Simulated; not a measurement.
A calculation on 1T (CdI2-type) SnS2 returned lattice constant a 3.741 Å, lattice parameter c 5.837 Å.

For reference: lattice constant a 3.646 Å (measured, room temperature, not corrected to a static lattice, our sources range from 3.640 to 3.650; as tabulated in Lima et al. (2018), arXiv:1803.05430); lattice parameter c 5.893 Å (measured, room temperature, not corrected to a static lattice; as tabulated in Lima et al. (2018), arXiv:1803.05430).

Q: Which level of theory produced these numbers?
(A) revPBE
(B) rVV10
(C) PBE-D4
(D) LC-ωPBE

A: B, rVV10

The others give: LC-ωPBE 3.613 Å, 6.567 Å; revPBE 3.729 Å, 8.412 Å; PBE-D4 3.668 Å, 5.804 Å.

Unless a cell is named, each level is at its own relaxed cell (LC-ωPBE 24.75, PBE-D4 22.54, revPBE 33.77, rVV10 23.59 Å³/atom).

Caveats: for a layered or molecular solid the relaxed cell lies over 5 % above the published volume, where the minimum can be shallow (LC-ωPBE, revPBE); the cell comes from a level without a dispersion term, which matters for the spacing of layers, chains or molecules (LC-ωPBE, revPBE). The program's density-functional and Hartree–Fock values are scalar-relativistic unless marked +SOC, with PAW data made under PBE.
